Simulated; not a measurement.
## PtS, first-principles data

PtS in space group P4_2/mmc (No. 131; Pt on 2c, S on 2e), a = 3.5318 Å, b = 3.5318 Å, c = 6.1115 Å, α = 90.00°, β = 90.00°, γ = 90.00°.

Space group P4_2/mmc (No. 131); conventional cell a = b = 3.5318 Å, c = 6.1115 Å, α = β = γ = 90.00°.

Method: plane-wave PAW PBE. Structure relaxed to zero pressure with the same functional. Other levels are named where they apply.

**Cell and energy**

- Volume per atom = 19.06 Å³
- Density = 9.90 g/cm³
- Formation energy from the elements (no fitted shifts) = -441 meV/atom

**Electronic structure**

* **Band gap**: 0.42 eV (direct)
* **Valence-band maximum**: at M
* **Conduction-band minimum**: at M
* **Electron effective mass**: 0.82, 1.2, 1.2 mₑ (principal values)

**Mechanics**

Bulk modulus (Birch–Murnaghan fit): 123 GPa
Pressure derivative B′: 4.1

Measured values beside these (the calculation is for a static lattice, so differences also hold thermal and zero-point effects unless the basis says static lattice):

| quantity | measured | PBE | basis and source |
|---|---|---|---|
| gap (eV) | 0.80 | 0.42 (no spin–orbit coupling) | room temperature; as given in M. J. van Setten, M. Giantomassi, X. Gonze et al., Physical review. B. (2017), arXiv:1709.07349 |

A made-up cell: these elements were put on the sites of a structure type; the Crystallography Open Database files this formula in space group No. 131, but the cells were not matched. Whether it is the stable phase at ambient conditions was not checked. Symmetry was held in the PBE relaxation; its stability against distortions is not shown here. No spin polarisation was allowed. The references are the lowest solids computed at this level, not always the standard phases. Spin–orbit coupling is left out wherever it is not named.

Potentials: the later of the program's two PAW sets.
